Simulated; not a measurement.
# BSiH₅ (singlet): one geometry, many settings at distance B1–H4 along a hydrogen transfer = 1.296 Å

What do other methods and options give for BSiH₅ (singlet) at this geometry, and how long do they take?

Method: the settings change from run to run; program: unnamed code, Gaussian basis.

6 further runs of the same task are left out: 5 that didn't finish, 1 set aside as unsound or not needed.

### Step 1. The system

The geometry derives from fragments relaxed apart (PBE0/def2-TZVP) and kept rigid, so it is no stationary point. A hydrogen atom is moved between rigid fragments.

7 atoms, charge 0, spin multiplicity 1.

Atoms are counted from 1 here; the program's logs count them from 0.

Bond lengths: B1–H2 1.193 Å, B1–H3 1.193 Å, B1–H4 1.296 Å, Si5–H6 1.526 Å, Si5–H7 1.526 Å. Angles: H2–B1–H3 120.0°, H2–B1–H4 120.0°, H3–B1–H4 120.0°, H6–Si5–H7 91.2°.

### Step 2. CISD/6-31G

Contents of in.yaml:

```yaml
crystal:
  periodic: [false, false, false]
  atoms:
    - {symbol: B, position_ang: [-2.326263, 0.040114, 0.000000]}
    - {symbol: H, position_ang: [-2.922996, 1.073685, 0.000000]}
    - {symbol: H, position_ang: [-2.922996, -0.993457, 0.000000]}
    - {symbol: H, position_ang: [-1.030263, 0.040114, 0.000000]}
    - {symbol: Si, position_ang: [1.024737, 0.040114, 0.000000]}
    - {symbol: H, position_ang: [1.636917, -0.834170, 1.090012]}
    - {symbol: H, position_ang: [1.636917, -0.834170, -1.090012]}
basis:
  gaussian: {orbitals: 6-31G}
correlation: {active_space: {ras: {orbitals: [12, 0, 20], electrons: 24, max_holes: 2, max_particles: 2}, fixed_orbitals: true}}
accuracy: high
```

The run is started by

```
$ dft run in.yaml --threads 1 --pin off --events-out ev --progress --plain --max-ram 2393MiB
```

What it wrote:

```text
Functional definition: HF
  name "HF"
  cite "Fock, Z. Phys. 61, 126 (1930) doi:10.1007/BF01340294"
  parent pbe
  exchange = exact_x
  correlation = 0
767 factors; integrals over basis functions are off by at most 3.9e-9 eV
mean field evaluation 1: about -8606.8285 eV, gradient 1.2e1 eV
mean field evaluation 2: about -8606.8245 eV, gradient 1.2e1 eV
mean field evaluation 4: about -8607.6477 eV, gradient 7.3e-1 eV
mean field evaluation 8: about -8607.6518 eV, gradient 7.0e-7 eV
mean field -8607.65180004 eV, -316.3253691756 hartree, gradient 1.2e-8 eV, S^2 0.000000; 0 other end points of the search recorded, 0 dependent functions left out
reference -8607.65180004 eV, -316.3253691756 hartree; 12, 12 occupied and 20, 20 virtual orbitals, 767 factors
state -8611.33839760 eV, -316.4608491371 hartree
Total energy: -8611.33839760 eV, -316.4608491371 hartree
```

Run time: 2.6 s. Hardware: 1 thread of Arm Neoverse V1, shared host.

From the report: 45,901 determinants.

### Step 3. MP2 on UHF/cc-pVDZ

in.yaml: that of step 2 with these lines changed.

```diff
@@ -11,4 +11,4 @@
 basis:
-  gaussian: {orbitals: 6-31G}
-correlation: {active_space: {ras: {orbitals: [12, 0, 20], electrons: 24, max_holes: 2, max_particles: 2}, fixed_orbitals: true}}
-accuracy: high
+  gaussian: {orbitals: cc-pVDZ, point_charges: [{charge: -0.50, position_ang: [4.198, -0.986, 0.659]}]}
+magnetization: {spin_polarized: true, initial_magnetization: 0}
+correlation: {method: mp2, electrons: outside_noble_gas}
```

Same command.

What it wrote:

```text
Functional definition: HF
  name "HF"
  cite "Fock, Z. Phys. 61, 126 (1930) doi:10.1007/BF01340294"
  parent pbe
  exchange = exact_x
  correlation = 0
530 factors; integrals over basis functions are off by at most 1.3e-3 eV
mean field evaluation 1: about -8608.4308 eV, gradient 8.7e0 eV
mean field evaluation 2: about -8608.4551 eV, gradient 8.7e0 eV
mean field evaluation 4: about -8609.3502 eV, gradient 4.0e-1 eV
mean field evaluation 8: about -8609.3542 eV, gradient 1.1e-3 eV
mean field evaluation 16: about -8609.3816 eV, gradient 2.6e-2 eV
mean field -8609.38169428 eV, -316.3889416161 hartree, gradient 2.8e-6 eV, S^2 0.233345; 3 other end points of the search recorded, 0 dependent functions left out
6 core orbitals not correlated: weight in the atoms' cores, before any rotation towards them, 1.000 or more for the frozen orbitals, at most 0.000 for the correlated occupied ones
reference -8609.38169428 eV, -316.3889416161 hartree; 6, 6 occupied and 45, 45 virtual orbitals, 530 factors
second order -4.98226425 eV of doubles, -0.00000000 eV of singles
Total energy: -8614.36395852 eV, -316.5720364501 hartree
```

Run time: 0.75 s. Hardware: 1 thread of Arm Neoverse V1, shared host.

From the report: ⟨S²⟩ of the determinant 0.233 (pure singlet: 0.00).

### Step 4. HF/def2-SVP

in.yaml: that of step 3 with these lines changed.

```diff
@@ -11,4 +11,5 @@
 basis:
-  gaussian: {orbitals: cc-pVDZ, point_charges: [{charge: -0.50, position_ang: [4.198, -0.986, 0.659]}]}
+  gaussian: {orbitals: def2-SVP}
 magnetization: {spin_polarized: true, initial_magnetization: 0}
-correlation: {method: mp2, electrons: outside_noble_gas}
+hamiltonian: {xc: hf}
+output: {forces: true, orbitals: {seedname: orbitals}}
```

Launched as before.

What it wrote (excerpt; [...] marks lines left out):

```text
Functional definition: HF
  name "HF"
  cite "Fock, Z. Phys. 61, 126 (1930) doi:10.1007/BF01340294"
  parent pbe
[...]
571 factors; integrals over basis functions are off by at most 1.4e-3 eV
[...]
mean field -8606.28816126 eV, -316.2752563746 hartree, gradient 2.5e-5 eV, S^2 0.272052; 2 other end points of the search recorded, 0 dependent functions left out
[...]
reference -8606.28816126 eV, -316.2752563746 hartree; 12, 12 occupied and 45, 45 virtual orbitals, 571 factors
Total energy: -8606.28816126 eV, -316.2752563746 hartree
Atom 0 at    -2.326263     0.040114     0.000000 Å, force     1.081814    -0.281354    -0.000000 eV/Å
Atom 1 at    -2.922996     1.073685     0.000000 Å, force     0.167718     0.137664    -0.000000 eV/Å
Atom 2 at    -2.922996    -0.993457     0.000000 Å, force     0.030226    -0.104920     0.000000 eV/Å
Atom 3 at    -1.030263     0.040114     0.000000 Å, force    -2.304437    -0.090731    -0.000000 eV/Å
Atom 4 at     1.024737     0.040114     0.000000 Å, force     2.019510     0.319957    -0.000000 eV/Å
Atom 5 at     1.636917    -0.834170     1.090012 Å, force    -0.497416     0.009692     0.084255 eV/Å
Atom 6 at     1.636917    -0.834170    -1.090012 Å, force    -0.497416     0.009692    -0.084255 eV/Å
Dipole moment:    -0.305750    -0.030187     0.000000 e Å
```

Wall time 1 s (1 thread of Arm Neoverse V1, shared host).

From the report: ⟨S²⟩ of the determinant 0.272 (pure singlet: 0.00).

### Step 5. CCSD on RHF/cc-pVDZ

in.yaml: that of step 4 with these lines changed.

```diff
@@ -11,5 +11,5 @@
 basis:
-  gaussian: {orbitals: def2-SVP}
-magnetization: {spin_polarized: true, initial_magnetization: 0}
-hamiltonian: {xc: hf}
-output: {forces: true, orbitals: {seedname: orbitals}}
+  gaussian: {orbitals: cc-pVDZ}
+magnetization: {spin_polarized: false}
+correlation: {method: ccsd, electrons: all}
+scf: {omitted_lower_state_checks: [cluster_reference]}
```

Same command.

What it wrote (excerpt; [...] marks lines left out):

```text
Functional definition: HF
  name "HF"
  cite "Fock, Z. Phys. 61, 126 (1930) doi:10.1007/BF01340294"
  parent pbe
[...]
530 factors; integrals over basis functions are off by at most 1.3e-3 eV
[...]
mean field -8609.34534183 eV, -316.3876056884 hartree, gradient 1.2e-6 eV, S^2 0.000000; 0 other end points of the search recorded, 0 dependent functions left out; unrestricted orbitals would lower it
reference -8609.34534183 eV, -316.3876056884 hartree; 12, 12 occupied and 45, 45 virtual orbitals, 530 factors
second order -5.34436349 eV of doubles, -0.00000000 eV of singles
cycle   1  -6.33192257 eV  change   -9.9e-1 eV  update   7.6e-2
[...]
cycle  11  -6.71522069 eV  change   -6.1e-6 eV  update   1.8e-5
Total energy: -8616.06056252 eV, -316.6343854971 hartree
Checks for a lower state left out: cluster_reference
```

Wall time 0.99 s (1 thread of Arm Neoverse V1, shared host).

From the report: correlation -6.7152 eV; T1 0.009; largest double amplitude 0.09.

### Step 6. HF/def2-mTZVP

in.yaml: that of step 5 with these lines changed.

```diff
@@ -11,5 +11,5 @@
 basis:
-  gaussian: {orbitals: cc-pVDZ}
-magnetization: {spin_polarized: false}
-correlation: {method: ccsd, electrons: all}
-scf: {omitted_lower_state_checks: [cluster_reference]}
+  gaussian: {orbitals: def2-mTZVP, fitting: {mean_field: def2-universal-jkfit}}
+magnetization: {spin_polarized: true, initial_magnetization: 0}
+hamiltonian: {xc: hf}
+output: {forces: true, orbitals: {seedname: orbitals}}
```

Same command.

What it wrote (excerpt; [...] marks lines left out):

```text
Functional definition: HF
  name "HF"
  cite "Fock, Z. Phys. 61, 126 (1930) doi:10.1007/BF01340294"
  parent pbe
[...]
293 factors; integrals over basis functions are off by at most 7.0e-1 eV
[...]
mean field -8609.42420661 eV, -316.3905039157 hartree, gradient 1.3e-5 eV, S^2 0.231713; 2 other end points of the search recorded, 0 dependent functions left out
[...]
reference -8609.42420661 eV, -316.3905039157 hartree; 12, 12 occupied and 44, 44 virtual orbitals, 293 factors
Total energy: -8609.42420661 eV, -316.3905039157 hartree
Atom 0 at    -2.326263     0.040114     0.000000 Å, force     0.943900    -0.262122     0.000000 eV/Å
Atom 1 at    -2.922996     1.073685     0.000000 Å, force     0.359441    -0.192279     0.000000 eV/Å
Atom 2 at    -2.922996    -0.993457     0.000000 Å, force     0.227934     0.219836     0.000000 eV/Å
Atom 3 at    -1.030263     0.040114     0.000000 Å, force    -2.503015    -0.125513    -0.000000 eV/Å
Atom 4 at     1.024737     0.040114     0.000000 Å, force     2.064683     0.255614    -0.000000 eV/Å
Atom 5 at     1.636917    -0.834170     1.090012 Å, force    -0.546471     0.052232     0.000391 eV/Å
Atom 6 at     1.636917    -0.834170    -1.090012 Å, force    -0.546471     0.052232    -0.000391 eV/Å
Dipole moment:    -0.315051    -0.014323    -0.000000 e Å
```

Run time: 0.63 s. Hardware: 1 thread of Arm Neoverse V1, shared host.

From the report: ⟨S²⟩ of the determinant 0.232 (pure singlet: 0.00).

### Step 7. CISD/cc-pVDZ

in.yaml: that of step 6 with these lines changed.

```diff
@@ -11,5 +11,5 @@
 basis:
-  gaussian: {orbitals: def2-mTZVP, fitting: {mean_field: def2-universal-jkfit}}
-magnetization: {spin_polarized: true, initial_magnetization: 0}
-hamiltonian: {xc: hf}
-output: {forces: true, orbitals: {seedname: orbitals}}
+  gaussian: {orbitals: cc-pVDZ, fitting: {mean_field: def2-universal-jkfit}}
+hamiltonian: {pseudopotentials: {relativity: none}}
+correlation: {active_space: {ras: {orbitals: [6, 0, 45], electrons: 12, max_holes: 2, max_particles: 2}, fixed_orbitals: true}}
+output: {forces: true}
```

The command is unchanged.

What it wrote (excerpt; [...] marks lines left out):

```text
Functional definition: HF
  name "HF"
  cite "Fock, Z. Phys. 61, 126 (1930) doi:10.1007/BF01340294"
  parent pbe
[...]
293 factors; integrals over basis functions are off by at most 3.8e-1 eV
[...]
mean field -8609.34623142 eV, -316.3876383801 hartree, gradient 1.0e-6 eV, S^2 0.000000; 0 other end points of the search recorded, 0 dependent functions left out
reference -8609.34623142 eV, -316.3876383801 hartree; 12, 12 occupied and 45, 45 virtual orbitals, 293 factors
state -8615.24641450 eV, -316.6044661093 hartree
[...]
Total energy: -8615.24641450 eV, -316.6044661093 hartree
Atom 0 at    -2.326263     0.040114     0.000000 Å, force     1.165920    -0.315994    -0.000000 eV/Å
Atom 1 at    -2.922996     1.073685     0.000000 Å, force     0.097869     0.289408    -0.000000 eV/Å
Atom 2 at    -2.922996    -0.993457     0.000000 Å, force    -0.056263    -0.252266     0.000000 eV/Å
Atom 3 at    -1.030263     0.040114     0.000000 Å, force    -1.958221    -0.085074     0.000000 eV/Å
Atom 4 at     1.024737     0.040114     0.000000 Å, force     1.452480     0.877226     0.000000 eV/Å
Atom 5 at     1.636917    -0.834170     1.090012 Å, force    -0.350892    -0.256650     0.133881 eV/Å
Atom 6 at     1.636917    -0.834170    -1.090012 Å, force    -0.350892    -0.256650    -0.133881 eV/Å
Dipole moment:    -0.294169    -0.033002     0.000000 e Å
```

Run time: 2.8 s. Hardware: 1 thread of Arm Neoverse V1, shared host; peak memory 0.27 GiB.

From the report: 53,881 determinants.

### Step 8. All runs side by side

| level | correlated | functions | energy (eV) | time |
| --- | --- | --- | --- | --- |
| CISD/6-31G | all | 32 | -8611.3384 | 2.6 s |
| MP2 on UHF/cc-pVDZ (beside a point charge) | outside noble gas | 57 | -8614.3640 | 0.75 s |
| HF/def2-SVP |  | 57 | -8606.2882 | 1 s |
| CCSD on RHF/cc-pVDZ | all | 57 | -8616.0606 | 0.99 s |
| HF/def2-mTZVP |  | 56 | -8609.4242 | 0.63 s |
| CISD/cc-pVDZ | outside noble gas | 57 | -8615.2464 | 2.8 s |

### Step 9. What came out

| quantity | value |
| --- | --- |
| runs | 6 |
| quickest | HF/def2-mTZVP, 0.63 s |
| slowest | CISD/cc-pVDZ, 2.8 s |

What this shows: Total energies in different bases, with other cores or another treatment of relativity can't be set against each other. CISD/cc-pVDZ took 4 times as long as HF/def2-mTZVP; the jobs differ in more than the method.
